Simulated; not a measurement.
According to PBEsol in a plane-wave PAW code, Zn$_{3}$N$_{2}$ in the anti-bixbyite structure (Ia-3) relaxes to a = 9.688 Å. N on 8b has 6 nearest neighbours from 2.10 Å (octahedral). Its formation energy from the elements is 0.039 eV/atom, with no fitted shifts.

Electronic character: no gap, with almost no states at the Fermi level (zero-gap or semimetallic).

The relaxed-ion elastic constants in GPa are C11 = 216, C12 = 116, C44 = 72.1. The elastic constants imply a Debye temperature near 457 K.

Measured, for comparison: ΔH_f (eV/atom) -0.05 [room temperature; 298 K; as given in Rico Friedrich, Stefano Curtarolo, The Journal of Chemical Physics (2024), arXiv:2310.18187] against 0.04. The calculation is for a static lattice.

Symmetry was held in the PBEsol relaxation. As this level gives no gap, shear constants depend on the k-mesh and smearing (Fermi–Dirac, 0.1 eV here). The references are the lowest solids computed at this level, not always the standard phases (solids in place of the gases).

Potentials: the later of the program's two PAW sets.
